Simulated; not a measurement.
Q: KI (rock salt, Fm-3m) is relaxed with PBEsol (plane waves, PAW). What lattice parameters of the conventional cell result?

A: a = 7.007 Å.

Q: Is it a metal or does it have a gap at this level?

A: A gap of 3.87 eV, direct.

Measured, for comparison: gap (eV) 6.10 [temperature not stated; as given in arXiv:cond-mat/9809176] against 3.87. The calculation is for a static lattice.

The cell was relaxed with PBEsol under the symmetry of its start. Spin–orbit coupling is left out.

Potentials: the later of the program's two PAW sets.
